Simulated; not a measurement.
# BCl₂ (doublet): from Hartree-Fock to the top rungs at distance B1–Cl2 = 2.342 Å, cc-pVDZ, part 2 of 2

Gaussian basis; cc-pVDZ, core rule «outside noble gas», up to 11 orbitals frozen.

## 8. CCSDT(Q) on UHF

The input, in.yaml:

```yaml
crystal:
  periodic: [false, false, false]
  atoms:
    - {symbol: B, position_ang: [0.000000, -0.807799, 0.239843]}
    - {symbol: Cl, position_ang: [0.000000, 0.265725, -1.841626]}
    - {symbol: Cl, position_ang: [0.000000, -0.019395, 1.768489]}
basis:
  gaussian: {orbitals: cc-pVDZ}
magnetization: {spin_polarized: true, initial_magnetization: 1}
correlation: {method: ccsdt_q, electrons: outside_noble_gas}
```

Started as:

```
$ dft run in.yaml --threads 1 --pin off --events-out ev --progress --plain --max-ram 2393MiB
```

The program printed, shortened:

```text
Functional definition: HF
  name "HF"
  cite "Fock, Z. Phys. 61, 126 (1930) doi:10.1007/BF01340294"
  parent pbe
[...]
948 factors; integrals over basis functions are off by at most 2.0e-7 eV
[...]
mean field -25678.02441547 eV, -943.6499920785 hartree, gradient 2.4e-6 eV, S^2 0.809470; 9 other end points of the search recorded, 0 dependent functions left out
determinant -25678.02441547 eV, -943.6499920785 hartree, with singles and doubles -25687.77819544 eV, -944.0084368811 hartree
determinant -25675.69654548 eV, -943.5644444341 hartree, with singles and doubles -25685.16574569 eV, -943.9124311235 hartree
determinant -25675.52186210 eV, -943.5580249384 hartree, with singles and doubles -25685.29211716 eV, -943.9170751895 hartree
determinant -25675.49307647 eV, -943.5569670859 hartree, with singles and doubles -25685.29606271 eV, -943.9172201857 hartree
determinant -25674.88665764 eV, -943.5346816049 hartree, with singles and doubles -25683.74597837 eV, -943.8602556368 hartree
determinant -25673.48266912 eV, -943.4830859786 hartree, with singles and doubles -25683.20042860 eV, -943.8402070524 hartree
11 core orbitals not correlated: weight in the atoms' cores, before any rotation towards them, 1.000 or more for the frozen orbitals, at most 0.000 for the correlated occupied ones
reference -25678.02441547 eV, -943.6499920785 hartree; 9, 8 occupied and 30, 31 virtual orbitals, 948 factors
second order -8.83444087 eV of doubles, -0.00000000 eV of singles
cycle   1  -9.39771824 eV  change   -5.6e-1 eV  update   1.0e-1
[...]
cycle  23  -10.10963025 eV  change   -1.9e-7 eV  update   1.1e-6
perturbative correction -0.02997911 eV, -0.0011017121 hartree
Total energy: -25688.16402483 eV, -944.0226158497 hartree
```

It took 89 s on 1 thread of Arm Neoverse V1, shared host; peak memory 0.82 GiB.

From the report: ⟨S²⟩ of the determinant 0.809 (pure doublet: 0.75); correlation -10.1396 eV; T1 0.026; largest double amplitude 0.08.

## 9. CASSCF and MRCISD+Q, 3 electrons in 3 orbitals

Edit in.yaml of step 8 so:

```diff
@@ -8,3 +8,3 @@
   gaussian: {orbitals: cc-pVDZ}
-magnetization: {spin_polarized: true, initial_magnetization: 1}
-correlation: {method: ccsdt_q, electrons: outside_noble_gas}
+magnetization: {spin_polarized: false, initial_magnetization: 1}
+correlation: {method: fic_mrcisd_q, electrons: outside_noble_gas, active_space: {window: {electrons: 3, orbitals: 3}}}
```

Same command.

The program printed, shortened:

```text
Functional definition: HF
  name "HF"
  cite "Fock, Z. Phys. 61, 126 (1930) doi:10.1007/BF01340294"
  parent pbe
[...]
522 factors; integrals over basis functions are off by at most 1.1e-3 eV
[...]
mean field -25677.89419797 eV, -943.6452066735 hartree, gradient 1.7e-6 eV, S^2 0.750000; 4 other end points of the search recorded, 0 dependent functions left out
reference -25677.89419797 eV, -943.6452066735 hartree; 20, 19 occupied and 30, 31 virtual orbitals, 522 factors
state -25678.49406365 eV, -943.6672513309 hartree
contracted CI cycle   1: correlation 0.00000000 eV, 0.0000000000 hartree, residual 2.49e1 eV
contracted CI cycle   2: correlation -8.17644421 eV, -0.3004787824 hartree, residual 3.20e0 eV
contracted CI cycle   3: correlation -8.35160191 eV, -0.3069157093 hartree, residual 9.27e-1 eV
contracted CI cycle   4: correlation -8.36722859 eV, -0.3074899791 hartree, residual 2.50e-1 eV
contracted CI cycle   5: correlation -8.36860247 eV, -0.3075404682 hartree, residual 9.01e-2 eV
contracted CI cycle   6: correlation -8.36876621 eV, -0.3075464857 hartree, residual 3.04e-2 eV
contracted CI cycle   7: correlation -8.36878432 eV, -0.3075471512 hartree, residual 9.24e-3 eV
contracted CI cycle   8: correlation -8.36878607 eV, -0.3075472154 hartree, residual 3.06e-3 eV
contracted CI cycle   9: correlation -8.36878626 eV, -0.3075472223 hartree, residual 1.02e-3 eV
state -25678.49406365 eV, -943.6672513309 hartree; corrected -25687.91564339 eV, -944.0134880000 hartree
Total energy: -25687.91564339 eV, -944.0134880000 hartree
```

Wall time 3.5 s (1 thread of Arm Neoverse V1, shared host).

From the report: 9 determinants; active occupations 1.94, 1.00, 0.06.

## 10. CASSCF and NEVPT2, 3 electrons in 3 orbitals

Edit in.yaml of step 9 so:

```diff
@@ -9,2 +9,2 @@
 magnetization: {spin_polarized: false, initial_magnetization: 1}
-correlation: {method: fic_mrcisd_q, electrons: outside_noble_gas, active_space: {window: {electrons: 3, orbitals: 3}}}
+correlation: {method: sc_nevpt2, electrons: outside_noble_gas, active_space: {window: {electrons: 3, orbitals: 3}}}
```

The command is unchanged.

The program printed:

```text
Functional definition: HF
  name "HF"
  cite "Fock, Z. Phys. 61, 126 (1930) doi:10.1007/BF01340294"
  parent pbe
  exchange = exact_x
  correlation = 0
522 factors; integrals over basis functions are off by at most 1.1e-3 eV
mean field evaluation 1: about -25675.5758 eV, gradient 1.9e1 eV
mean field evaluation 2: about -25675.6138 eV, gradient 1.9e1 eV
mean field evaluation 4: about -25677.6905 eV, gradient 2.3e0 eV
mean field evaluation 8: about -25677.8781 eV, gradient 6.9e-1 eV
mean field evaluation 16: about -25677.8942 eV, gradient 1.7e-6 eV
mean field evaluation 32: about -25675.3938 eV, gradient 1.8e-3 eV
mean field -25677.89419797 eV, -943.6452066735 hartree, gradient 1.7e-6 eV, S^2 0.750000; 4 other end points of the search recorded, 0 dependent functions left out
reference -25677.89419797 eV, -943.6452066735 hartree; 20, 19 occupied and 30, 31 virtual orbitals, 522 factors
state -25678.49406365 eV, -943.6672513309 hartree
state -25678.49406365 eV, -943.6672513309 hartree; corrected -25686.91462471 eV, -943.9767012418 hartree
Total energy: -25686.91462471 eV, -943.9767012418 hartree
```

Run time: 3.4 s. Hardware: 1 thread of Arm Neoverse V1, shared host.

From the report: 9 determinants; active occupations 1.94, 1.00, 0.06.

## 11. CASSCF and MRCISD+Q, 13 electrons in 10 orbitals

Edit in.yaml of step 10 so:

```diff
@@ -9,2 +9,2 @@
 magnetization: {spin_polarized: false, initial_magnetization: 1}
-correlation: {method: sc_nevpt2, electrons: outside_noble_gas, active_space: {window: {electrons: 3, orbitals: 3}}}
+correlation: {method: fic_mrcisd_q, electrons: outside_noble_gas, active_space: {window: {electrons: 13, orbitals: 10}, shells: [{species: B, l: s, shell: 2}, {species: B, l: p, shell: 2}, {species: Cl, l: p, shell: 3}]}}
```

Launched as before.

The program printed, shortened:

```text
Functional definition: HF
  name "HF"
  cite "Fock, Z. Phys. 61, 126 (1930) doi:10.1007/BF01340294"
  parent pbe
[...]
948 factors; integrals over basis functions are off by at most 2.0e-7 eV
[...]
mean field -25677.89426067 eV, -943.6452089779 hartree, gradient 1.1e-6 eV, S^2 0.750000; 4 other end points of the search recorded, 0 dependent functions left out
reference -25677.89426067 eV, -943.6452089779 hartree; 20, 19 occupied and 30, 31 virtual orbitals, 948 factors
state -25679.67027586 eV, -943.7104763321 hartree
contracted CI cycle   1: correlation 0.00000000 eV, 0.0000000000 hartree, residual 2.38e1 eV
contracted CI cycle   2: correlation -7.33441578 eV, -0.2695348083 hartree, residual 3.76e0 eV
contracted CI cycle   3: correlation -7.54112996 eV, -0.2771314145 hartree, residual 7.87e-1 eV
contracted CI cycle   4: correlation -7.55035088 eV, -0.2774702769 hartree, residual 1.86e-1 eV
contracted CI cycle   5: correlation -7.55083491 eV, -0.2774880648 hartree, residual 4.31e-2 eV
contracted CI cycle   6: correlation -7.55086076 eV, -0.2774890148 hartree, residual 1.14e-2 eV
contracted CI cycle   7: correlation -7.55086260 eV, -0.2774890825 hartree, residual 3.55e-3 eV
contracted CI cycle   8: correlation -7.55086277 eV, -0.2774890887 hartree, residual 1.06e-3 eV
state -25679.67027586 eV, -943.7104763321 hartree; corrected -25688.03613316 eV, -944.0179159174 hartree
Total energy: -25688.03613316 eV, -944.0179159174 hartree
Checks for a lower state left out: starts, orbital_swaps
```

It took 12 s on 1 thread of Arm Neoverse V1, shared host; peak memory 0.57 GiB.

From the report: 12,656 determinants; active occupations 2.00, 2.00, 1.99, 1.98, 1.97, 1.94, 1.01, 0.06, 0.03, 0.02.

## 12. CASSCF and NEVPT2, 13 electrons in 10 orbitals

The input, in.yaml:

```yaml
crystal:
  periodic: [false, false, false]
  atoms:
    - {symbol: B, position_ang: [0.000000, -0.807799, 0.239843]}
    - {symbol: Cl, position_ang: [0.000000, 0.265725, -1.841626]}
    - {symbol: Cl, position_ang: [0.000000, -0.019395, 1.768489]}
basis:
  gaussian: {orbitals: cc-pVDZ}
magnetization: {spin_polarized: false, initial_magnetization: 1}
correlation: {method: sc_nevpt2, electrons: outside_noble_gas, active_space: {window: {electrons: 13, orbitals: 10}, shells: [{species: B, l: s, shell: 2}, {species: B, l: p, shell: 2}, {species: Cl, l: p, shell: 3}]}}
```

Launched as before.

The program printed:

```text
Functional definition: HF
  name "HF"
  cite "Fock, Z. Phys. 61, 126 (1930) doi:10.1007/BF01340294"
  parent pbe
  exchange = exact_x
  correlation = 0
948 factors; integrals over basis functions are off by at most 2.0e-7 eV
mean field evaluation 1: about -25675.5902 eV, gradient 1.9e1 eV
mean field evaluation 2: about -25675.6160 eV, gradient 1.9e1 eV
mean field evaluation 4: about -25677.6932 eV, gradient 2.3e0 eV
mean field evaluation 8: about -25677.8781 eV, gradient 6.9e-1 eV
mean field evaluation 16: about -25677.8943 eV, gradient 1.1e-6 eV
mean field evaluation 32: about -25675.3938 eV, gradient 1.8e-3 eV
mean field -25677.89426067 eV, -943.6452089779 hartree, gradient 1.1e-6 eV, S^2 0.750000; 4 other end points of the search recorded, 0 dependent functions left out
reference -25677.89426067 eV, -943.6452089779 hartree; 20, 19 occupied and 30, 31 virtual orbitals, 948 factors
state -25679.67027586 eV, -943.7104763321 hartree
state -25679.67027586 eV, -943.7104763321 hartree; corrected -25686.67033409 eV, -943.9677237274 hartree
Total energy: -25686.67033409 eV, -943.9677237274 hartree
Checks for a lower state left out: starts, orbital_swaps
```

Run time: 7 s. Hardware: 1 thread of Arm Neoverse V1, shared host.

From the report: 12,656 determinants; active occupations 2.00, 2.00, 1.99, 1.98, 1.97, 1.94, 1.01, 0.06, 0.03, 0.02.

## 13. Natural occupations

Natural occupations of the CASSCF valence state about the gap (report; correlated orbitals 3 to 10): 1.992, 1.979, 1.973, 1.943, 1.007, 0.061, 0.027, 0.024. The count of effectively unpaired electrons, Σ n²(2 − n)², is 1.04; a single determinant of this spin has 1.

## 14. The ladder

The yardstick is UCCSDT(Q), where the cluster series has nearly closed. Rows without a time come out of other runs: HF, MP2 and CCSD of CCSD(T), CCSDT of CCSDT(Q), CASSCF and MRCISD of the multireference runs. The times of RCCSD(T), UCCSD(T) include forces.

Differences are taken before rounding.

| method | energy from the lowest RHF (meV) | from UCCSDT(Q) (meV) | time |
| --- | --- | --- | --- |
| RHF | 0.0 | +10269.8 |  |
| UHF | -130.2 | +10139.7 |  |
| RMP2 | -9009.4 | +1260.5 |  |
| UMP2 | -8964.6 | +1305.3 |  |
| CISD | -8780.9 | +1488.9 | 8 s |
| RCCSD | -9871.3 | +398.6 |  |
| UCCSD | -9886.6 | +383.3 |  |
| RCCSD(T) | -10197.3 | +72.5 | 12 s |
| UCCSD(T) | -10195.7 | +74.1 | 16 s |
| BCCD(T) | -10198.3 | +71.5 | 8 s |
| RCCSDT | -10238.5 | +31.3 |  |
| UCCSDT | -10239.8 | +30.0 |  |
| RCCSDT(Q) | -10262.1 | +7.8 | 99 s |
| UCCSDT(Q) | -10269.8 | 0 | 89 s |
| CASSCF pair | -599.9 | +9670.0 |  |
| NEVPT2 pair | -9020.4 | +1249.4 | 3.4 s |
| MRCISD pair | -8968.7 | +1301.2 |  |
| MRCISD+Q pair | -10021.4 | +248.4 | 3.5 s |
| CASSCF valence | -1776.1 | +8493.7 |  |
| NEVPT2 valence | -8776.1 | +1493.7 | 7 s |
| MRCISD valence | -9326.9 | +942.9 |  |
| MRCISD+Q valence | -10141.9 | +127.9 | 12 s |

Among the levels timed on like hardware and quicker than the yardstick, those that no quicker one beats, quickest first: NEVPT2 pair (3.4 s, +1249.4 meV); MRCISD+Q pair (3.5 s, +248.4 meV); BCCD(T) (8 s, +71.5 meV).

## 15. What came out

This closing draws on all 2 parts.

```
                         quantity                      value
   UCCSDT(Q) below the RHF energy                -10.2698 eV
              RMP2 from UCCSDT(Q)                +1260.5 meV
              UMP2 from UCCSDT(Q)                +1305.3 meV
             RCCSD from UCCSDT(Q)                 +398.6 meV
          RCCSD(T) from UCCSDT(Q)                  +72.5 meV
          UCCSD(T) from UCCSDT(Q)                  +74.1 meV
         RCCSDT(Q) from UCCSDT(Q)                   +7.8 meV
       NEVPT2 pair from UCCSDT(Q)                +1249.4 meV
     MRCISD+Q pair from UCCSDT(Q)                 +248.4 meV
    NEVPT2 valence from UCCSDT(Q)                +1493.7 meV
levels within 1 kcal/mol (43 meV)  RCCSDT, UCCSDT, RCCSDT(Q)
                    T1 diagnostic                      0.029
   effectively unpaired electrons                       1.04
```

What this shows: RCCSD(T) lands +72.5 meV from the yardstick (0.7 % of the correlation energy). One determinant dominates. Of the multireference levels listed MRCISD+Q valence comes nearest in total energy (+127.9 meV), which doesn't show that its space is the better one. These misses are within one basis, not against nature; the frozen cores of restricted and unrestricted runs differ, which can shift their rows.

For cost: BCCD(T) gets within 71.5 meV in 8 s, where UCCSDT(Q) took 89 s; the quickest level in the cost chart, NEVPT2 pair, takes 3.4 s and misses by 1249.4 meV.
